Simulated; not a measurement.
## Band gap of Ga2O3 (C2/m, No. 12): levels of theory against measurement

Reference value: 4.85 ± 0.1 eV (measured, room temperature, not corrected to a static lattice, ARPES, indirect, as cited; as tabulated in Mengle et al. (2016), arXiv:1902.02681).

```json
[
 {"level (code)": "LDA", "value (eV)": "2.51 (indirect)", "cell (Å³/atom)": "10.22"},
 {"level (code)": "PBEsol", "value (eV)": "2.22 (indirect)", "cell (Å³/atom)": "10.56"},
 {"level (code)": "r²SCAN", "value (eV)": "(withheld)", "cell (Å³/atom)": "10.50"},
 {"level (code)": "r²SCAN+rVV10", "value (eV)": "3.06 (indirect)", "cell (Å³/atom)": "10.42"},
 {"level (code)": "PBE0", "value (eV)": "4.84", "cell (Å³/atom)": "10.56"}
]
```

### Question
Fill in the missing entries.

### Answer

- r²SCAN, value (eV): 3.04 (indirect)

Differences against the reference: LDA -2.34 eV, PBEsol -2.63 eV, r²SCAN -1.81 eV, r²SCAN+rVV10 -1.79 eV, PBE0 -0.01 eV.

Of the ranked levels PBE0 (-0.01 eV) comes nearest. Among them PBEsol (-2.63 eV) misses by most. Of the ranked levels only PBE0 lands within 1 eV.

Semilocal Kohn–Sham gaps run low as a rule, and all computed gaps are for a static lattice, while measured ones hold electron–phonon shifts unless said otherwise. Spin–orbit coupling is included only where a level's name says +SOC; with heavier elements it mostly lowers gaps and can invert bands.  Values are at the level's own equilibrium cell; PBE0 at the PBEsol cell. Cutoffs and k meshes differ between the levels. The program's density-functional and Hartree–Fock values are scalar-relativistic unless marked +SOC, with PAW data made under PBE.

Differences are worked out from the printed values.
